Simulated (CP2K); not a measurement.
# C4H7NO (SMILES CC1=NCCO1): a chain of runs, part 2 of 2

CP2K 2026.2. Earlier steps stand in the parts before.

## 4. A saddle-point search at MNDO (run 3)

File calc.inp:

```
&GLOBAL
 PROJECT_NAME calc
 RUN_TYPE GEO_OPT
 PRINT_LEVEL LOW
&END

&FORCE_EVAL
 METHOD QS
 &DFT
  &QS
   METHOD MNDO
   EPS_DEFAULT 1.0E-10
   &SE
    &COULOMB
     CUTOFF [angstrom] 50
     RC_RANGE [angstrom] 0
    &END
    &EXCHANGE
     CUTOFF [angstrom] 50
     RC_RANGE [angstrom] 0
    &END
   &END
  &END
  &POISSON
   PERIODIC NONE
   POISSON_SOLVER ANALYTIC
  &END
  &SCF
   SCF_GUESS ATOMIC
   EPS_SCF 1.0E-08
   MAX_SCF 100
   ADDED_MOS 2
   &DIAGONALIZATION
    ALGORITHM STANDARD
   &END
   &MIXING
    METHOD DIRECT_P_MIXING
    ALPHA 0.4
   &END
  &END
  &PRINT
   &MOMENTS
    PERIODIC F
    REFERENCE COM
    MAX_MOMENT 1
   &END
   &MULLIKEN OFF
   &END
   &HIRSHFELD OFF
   &END
  &END
 &END
 &SUBSYS
  &CELL
   ABC 16.8 15.9 16.4
   PERIODIC NONE
  &END
  &COORD
   C      7.042007     7.022699     9.543300
   C      8.036720     7.520705     8.532277
   N      8.980184     6.827401     7.945398
   C      9.707223     7.711086     7.026881
   C      8.989418     9.089295     7.189668
   O      7.974883     8.839473     8.149521
   H      7.368766     6.007244     9.954569
   H      6.015341     6.910173     9.043728
   H      6.952533     7.762643    10.414552
   H     10.784659     7.757151     7.303021
   H      9.651320     7.322013     5.985448
   H      8.527519     9.454377     6.241672
   H      9.668661     9.892756     7.561514
  &END
 &END
&END

&MOTION
 &GEO_OPT
  TYPE TRANSITION_STATE
  OPTIMIZER CG
  MAX_ITER 60
  MAX_FORCE 6.0E-4
  RMS_FORCE 4.0E-4
  &CG
   &LINE_SEARCH
    TYPE 2PNT
    &2PNT
     MAX_ALLOWED_STEP 0.15
     LINMIN_GRAD_ONLY T
    &END
   &END
  &END
  &TRANSITION_STATE
   METHOD DIMER
   &DIMER
    DR [angstrom] 0.01
    INTERPOLATE_GRADIENT T
    ANGLE_TOLERANCE [deg] 5.0
    &ROT_OPT
     OPTIMIZER CG
     MAX_ITER 10
     &CG
      &LINE_SEARCH
       TYPE 2PNT
       &2PNT
        MAX_ALLOWED_STEP 0.15
       &END
      &END
     &END
    &END
    &DIMER_VECTOR
      -0.00422  -0.00122  -0.00480
       0.00475   0.00141   0.00527
      -0.01744  -0.00733  -0.02104
      -0.01715  -0.00688  -0.02041
       0.01230   0.00511   0.01489
       0.02198   0.00863   0.02613
       0.35368   0.12621   0.40778
       0.01973  -0.51198  -0.27709
      -0.41219   0.37524  -0.17432
      -0.01068  -0.03253  -0.03957
      -0.04440   0.01048  -0.02598
       0.00450   0.03095   0.02818
       0.03427  -0.01467   0.01876
    &END
   &END
  &END
 &END
 &PRINT
  &TRAJECTORY
   &EACH
    GEO_OPT 1
   &END
  &END
  &FORCES ON
   &EACH
    GEO_OPT 1
   &END
  &END
  &RESTART OFF
  &END
  &RESTART_HISTORY OFF
  &END
 &END
&END
```

Run with:

```sh
$ OMP_NUM_THREADS=1 cp2k.psmp calc.inp > calc.out
```

The program printed:

```text
CP2K| version string:                                       CP2K version 2026.2
 CP2K| Input file name                                                  calc.inp

 GLOBAL| Basis set file name                                           BASIS_SET
 GLOBAL| Potential file name                                           POTENTIAL
 GLOBAL| Coordinate file name                                      __STD_INPUT__
 GLOBAL| Method name                                                        CP2K
 GLOBAL| Project name                                                       calc
 GLOBAL| Run type                                                        GEO_OPT
 GLOBAL| FFT library                                                       FFTW3
 GLOBAL| Diagonalization library                                       ScaLAPACK
 GLOBAL| Global print level                                                  LOW
 GLOBAL| Total number of message passing processes                             1
 GLOBAL| Number of threads for this process                                    1
 GLOBAL| CPU model name                          Intel(R) Xeon(R) Platinum 8488C

 GENERATE|  Preliminary Number of Bonds generated:                             0
 GENERATE|  Achieved consistency in connectivity generation.

                                   2008 - 2015

 SEMIEMPIRICAL|                             Coulomb Integral cutoff/taper values
 SEMIEMPIRICAL| Cutoff [a.u.]                                             94.486
 SEMIEMPIRICAL| Taper  [a.u.]                                             94.486
 SEMIEMPIRICAL| Range  [a.u.]                                              0.000

 SEMIEMPIRICAL|                            Exchange Integral cutoff/taper values
 SEMIEMPIRICAL| Cutoff [a.u.]                                             94.486
 SEMIEMPIRICAL| Taper  [a.u.]                                             94.486
 SEMIEMPIRICAL| Range  [a.u.]                                              0.000

 TOTAL NUMBERS AND MAXIMUM NUMBERS

  Total number of            - Atomic kinds:                                   4
                             - Atoms:                                         13
                             - Shell sets:                                    19
                             - Shells:                                        19
                             - Primitive Cartesian functions:                114
                             - Cartesian basis functions:                     31
                             - Spherical basis functions:                     31

  Maximum angular momentum of the orbital basis functions:                     1

 SCF PARAMETERS         Density guess:                                    ATOMIC
                        --------------------------------------------------------
                        max_scf:                                             100
                        max_scf_history:                                       0
                        max_diis:                                              4
                        --------------------------------------------------------
                        eps_scf:                                        1.00E-08
                        eps_scf_history:                                0.00E+00
                        eps_diis:                                       1.00E-01
                        eps_eigval:                                     1.00E-05
                        --------------------------------------------------------
                        level_shift [a.u.]:                             0.000000
                        added MOs                                         2    0
                        --------------------------------------------------------
                        Mixing method:                           DIRECT_P_MIXING
                        --------------------------------------------------------
                        No outer SCF

 DIMER| Initial dimer vector read from input DIMER_VECTOR section

 DIMER| Dimension of dimer vector (natom * 3)                                 39
 DIMER|    -0.004220      -0.001220      -0.004800
 DIMER|     0.004750       0.001410       0.005270
 DIMER|    -0.017440      -0.007330      -0.021040
[... 9 lines of this table left out ...]
 DIMER|     0.034270      -0.014670       0.018760

 DIMER| Overall translation to be removed from the initial dimer vector
 DIMER|    -0.054870      -0.016580      -0.062200
 DIMER| Norm of dimer vector to be normalized by rescaling              0.999841

 *******************************************************************************
 ***                     STARTING GEOMETRY OPTIMIZATION                      ***
 ***                           CONJUGATE GRADIENTS                           ***
 *******************************************************************************

 Extrapolation method: initial_guess

 Number of electrons:                                                         34
 Number of occupied orbitals:                                                 17
 Number of molecular orbitals:                                                19

 Number of orbital functions:                                                 31
 Number of independent orbital functions:                                     31

 SCF WAVEFUNCTION OPTIMIZATION

  Step     Update method      Time    Convergence         Total energy    Change
[... 61 lines left out ...]
  Step     Update method      Time    Convergence         Total energy    Change
[... 64 lines left out ...]
  Step     Update method      Time    Convergence         Total energy    Change
[... 56 lines left out ...]
 OPT| Convergence limit for angle step size                         0.0872664626
[... 51 lines left out ...]
 SE_DIPOLE| Moment [Debye]          0.15788413      -1.01079129       0.20530645
[... 86 lines left out ...]
  Heat of formation [kcal/mol]:                               -37.51332995546164
[... 68 lines left out ...]
  Heat of formation [kcal/mol]:                               -37.51332995543489
[... 31 lines left out ...]
 OPT| Convergence limit for RMS step size                           0.0015000000
[... 54 lines left out ...]
  Total energy [eV]:                                        -1140.34812009810867
[... 59 lines left out ...]
  Total energy [eV]:                                        -1140.34584052817286
[... 60 lines left out ...]
  Total energy [eV]:                                        -1140.35754665285936
[... 55 lines left out ...]
  Step     Update method      Time    Convergence         Total energy    Change
[... 72 lines left out ...]
  Step     Update method      Time    Convergence         Total energy    Change
[... 56 lines left out ...]
 OPT| Total energy [hartree]                                        0.0037134118
[... 18 lines left out ...]
 OPT| RMS gradient is converged                                              YES
[... 55 lines left out ...]
 SE_DIPOLE| Derivative [a.u.]       0.00000000       0.00000000       0.00000000
[... 57 lines left out ...]
 SE_DIPOLE| Derivative [a.u.]       0.00000000       0.00000000       0.00000000
[... 61 lines left out ...]
 SE_DIPOLE| Derivative [a.u.]       0.00000000       0.00000000       0.00000000
[... 80 lines left out ...]
 SE_DIPOLE| Moment [a.u.]           0.06527153      -0.39758926       0.06543830
[... 68 lines left out ...]
 SE_DIPOLE| Moment [a.u.]           0.06527150      -0.39758925       0.06543833
[... 32 lines left out ...]
 OPT| Convergence limit for maximum gradient                        0.0006000000
[... 57 lines left out ...]
 SE_DIPOLE| Dipole type                                             non-periodic
[... 91 lines left out ...]
  Total energy [eV]:                                        -1136.08966169954238
[... 55 lines left out ...]
  Step     Update method      Time    Convergence         Total energy    Change
[... 67 lines left out ...]
  Step     Update method      Time    Convergence         Total energy    Change
[... 57 lines left out ...]
 OPT| Total energy [hartree]                                        0.0044737515
[... 18 lines left out ...]
 OPT| RMS gradient is converged                                               NO
[... 49 lines left out ...]
 SE_DIPOLE| Derivative [a.u.]       0.00000000       0.00000000       0.00000000
[... 55 lines left out ...]
 SE_DIPOLE| Derivative [a.u.]       0.00000000       0.00000000       0.00000000
[... 61 lines left out ...]
 SE_DIPOLE| Derivative [a.u.]       0.00000000       0.00000000       0.00000000
[... 83 lines left out ...]
 SE_DIPOLE| Moment [a.u.]          -0.03891324      -0.40501759      -0.01618247
[... 72 lines left out ...]
 SE_DIPOLE| Moment [a.u.]          -0.03891316      -0.40501760      -0.01618255
[... 32 lines left out ...]
 OPT| Convergence limit for maximum gradient                        0.0006000000
[... 54 lines left out ...]
 SE_DIPOLE| Dipole type                                             non-periodic
[... 55 lines left out ...]
 SE_DIPOLE| Dipole type                                             non-periodic
[... 60 lines left out ...]
 SE_DIPOLE| Dipole type                                             non-periodic
[... 77 lines left out ...]
  Total energy [eV]:                                        -1135.92133131787978
[... 74 lines left out ...]
  Total energy [eV]:                                        -1135.92133131788000
[... 31 lines left out ...]
 OPT| Maximum step size is converged                                          NO
[... 46 lines left out ...]
  *** SCF run converged in    17 steps ***
[... 55 lines left out ...]
  *** SCF run converged in    18 steps ***
[... 61 lines left out ...]
  *** SCF run converged in    16 steps ***
[... 30 lines left out ...]
 OPT| Angle step size is converged                                           YES
[... 69 lines left out ...]
 SE_DIPOLE| Derivative [a.u.]       0.00000000       0.00000000       0.00000000
[... 26 lines left out ...]

 Number of orbital functions:                                                 31
 Number of independent orbital functions:                                     31

 SCF WAVEFUNCTION OPTIMIZATION

  Step     Update method      Time    Convergence         Total energy    Change
  ------------------------------------------------------------------------------
     1 P_Mix/Diag. 0.40E+00    0.0     0.01791036       -41.7405865055 -4.17E+01
     2 P_Mix/Diag. 0.40E+00    0.0     0.01428444       -41.7410331799 -4.47E-04
     3 DIIS/Diag.  0.15E-02    0.0     0.02119458       -41.7413904429 -3.57E-04
     4 DIIS/Diag.  0.37E-03    0.0     0.00114056       -41.7422835297 -8.93E-04
     5 DIIS/Diag.  0.63E-03    0.0     0.00076134       -41.7422768883  6.64E-06
     6 DIIS/Diag.  0.46E-03    0.0     0.00204934       -41.7422817343 -4.85E-06
     7 DIIS/Diag.  0.11E-04    0.0     0.00003534       -41.7422872653 -5.53E-06
     8 DIIS/Diag.  0.42E-05    0.0     0.00001596       -41.7422872674 -2.16E-09
     9 DIIS/Diag.  0.88E-06    0.0     0.00000352       -41.7422872678 -4.00E-10
    10 DIIS/Diag.  0.16E-06    0.0     0.00000030       -41.7422872678 -1.49E-11
    11 DIIS/Diag.  0.11E-06    0.0     0.00000022       -41.7422872678 -3.13E-13
    12 DIIS/Diag.  0.74E-07    0.0     0.00000011       -41.7422872678 -1.14E-13
    13 DIIS/Diag.  0.53E-07    0.0     0.00000009       -41.7422872678 -1.28E-13
    14 DIIS/Diag.  0.60E-07    0.0     0.00000007       -41.7422872678  5.68E-14
    15 DIIS/Diag.  0.45E-07    0.0     0.00000005       -41.7422872678 -1.42E-13
    16 DIIS/Diag.  0.34E-07    0.0     0.00000003       -41.7422872678  1.56E-13
    17 DIIS/Diag.  0.29E-07    0.0     0.00000002       -41.7422872678 -8.53E-14
    18 DIIS/Diag.  0.25E-07    0.0     0.00000003       -41.7422872678  0.00E+00
    19 DIIS/Diag.  0.20E-07    0.0     0.00000002       -41.7422872678  4.26E-14
    20 DIIS/Diag.  0.16E-07    0.0     0.00000001       -41.7422872678  2.84E-14
    21 DIIS/Diag.  0.13E-07    0.0     0.00000001       -41.7422872678 -1.42E-14
    22 DIIS/Diag.  0.11E-07    0.0     0.00000001       -41.7422872678 -4.26E-14
    23 DIIS/Diag.  0.91E-08    0.0     8.4538E-09       -41.7422872678  2.84E-14

  *** SCF run converged in    23 steps ***

  Core-core repulsion energy [eV]:                           3041.82580282253639
  Core Hamiltonian energy [eV]:                             -1785.13417541064860
  Two-electron integral energy [eV]:                        -4785.11405861554522
  Electronic energy [eV]:                                   -4177.69120471842143

  Total energy [eV]:                                        -1135.86540189588504

  Atomic reference energy [eV]:                              1138.72138827643971
  Heat of formation [kcal/mol]:                                65.86061575415553

 SE_DIPOLE| Dipole type                                             non-periodic
 SE_DIPOLE| Moment [a.u.]          -0.04224146      -0.41006406      -0.01810774
 SE_DIPOLE| Moment [Debye]         -0.10736707      -1.04227878      -0.04602529
 SE_DIPOLE| Derivative [a.u.]       0.00000000       0.00000000       0.00000000

 ENERGY| Total FORCE_EVAL ( QS ) energy [hartree]            -41.742287267841817
 DIMER| Correcting gradients for Translation with standard method

 ROT| Rotational analysis information
 ROT| Principal axes and moments of inertia [a.u.]
 ROT|                           1                   2                   3
 ROT| Eigenvalues      6.96567374434E+01   1.67508201045E+02   1.92587647161E+02
 ROT|      x              0.649868222958      0.021944384961      0.759730042027
 ROT|      y              0.390210574132      0.848156586648     -0.358282168635
 ROT|      z             -0.652232321053      0.529290892133      0.542627082700
 ROT| Number of rotovibrational vectors                                        6

 OPT| **************************************************************************
 OPT| Step number                                                             60
 OPT| Optimization method                                                     SD
 OPT| Total energy [hartree]                                        0.0045026558
 OPT| Effective energy change [hartree]                             0.0000615330
 OPT| Decrease in energy                                                      NO
 OPT| Used time [s]                                                        0.203
 OPT|
 OPT| Maximum step size                                             0.0626858192
 OPT| Convergence limit for maximum step size                       0.0030000000
 OPT| Maximum step size is converged                                          NO
 OPT|
 OPT| RMS step size                                                 0.0240192231
 OPT| Convergence limit for RMS step size                           0.0015000000
 OPT| RMS step size is converged                                              NO
 OPT|
 OPT| Maximum gradient                                              0.0016964923
 OPT| Convergence limit for maximum gradient                        0.0006000000
 OPT| Maximum gradient is converged                                           NO
 OPT|
 OPT| RMS gradient                                                  0.0006500422
 OPT| Convergence limit for RMS gradient                            0.0004000000
 OPT| RMS gradient is converged                                               NO
 OPT| **************************************************************************
 OPT| Estimated peak process memory after this step [MiB]                    188

 *** MAXIMUM NUMBER OF OPTIMIZATION STEPS REACHED ***
 ***        EXITING GEOMETRY OPTIMIZATION         ***

 write_final_structure: Optimization not yet converged, writing XYZ file anyway:
  calc-FINAL-1_60.xyz

 write_final_structure: Optimization not yet converged, writing CIF file anyway:
  calc-FINAL-1_60.cif

 write_final_structure: Done!

 MEMORY| Estimated peak process memory [MiB]                                 188

 -------------------------------------------------------------------------------
 -                                                                             -
 -                                T I M I N G                                  -
 -                                                                             -
 -------------------------------------------------------------------------------
 SUBROUTINE                       CALLS  ASD         SELF TIME        TOTAL TIME
                                MAXIMUM       AVERAGE  MAXIMUM  AVERAGE  MAXIMUM
 CP2K                                 1  1.0    0.004    0.004   13.908   13.908
 cp_geo_opt                           1  2.0    0.000    0.000   13.898   13.898
 geoopt_cg                           61  7.9    0.003    0.003   13.898   13.898
[... 6 lines of this table left out ...]
 scf_env_do_scf                     305 13.3    0.013    0.013   12.116   12.116
 scf_env_do_scf_inner_loop         5979 14.0    0.331    0.331   12.100   12.100
 qs_scf_new_mos                    5979 15.0    0.066    0.066    8.699    8.699
 cg_linmin                          125  7.6    0.000    0.000    8.251    8.251
 tslmin_2pnt                         60  6.0    0.001    0.001    5.695    5.695
 cp_rot_opt                          60  7.0    0.001    0.001    5.259    5.259
 -------------------------------------------------------------------------------

 -------------------------------------------------------------------------------
```

Run time: 15 s. Hardware: 1 thread of Intel Xeon Platinum 8488C (Sapphire Rapids), shared host; peak memory 0.19 GiB.

The run stopped without converging.

## 5. What came out

The summary covers parts 1 to 2.

```
                                quantity                      value
    run 1, MNDO: total energy at the end               -41.91051 Eh
              run 1, MNDO: dipole moment                     1.05 D
          run 1, MNDO: heat of formation             -39.7 kcal/mol
 run 2, MNDO: lowest harmonic wavenumber                    56 cm⁻¹
run 2, MNDO: highest harmonic wavenumber                  3345 cm⁻¹
          run 2, MNDO: zero-point energy               304.2 kJ/mol
                             run 3, MNDO  no result (not converged)
```

What this shows: The optimisation (run 1, MNDO) took 12 steps. The measured heat of formation at 298 K is -31.2 kcal/mol (CRC Handbook of Chemistry and Physics); the method is off by -8.5 kcal/mol. All 33 modes (run 2, MNDO) are real, so the shape is a minimum at this level. 1 of the 3 runs did not end normally.
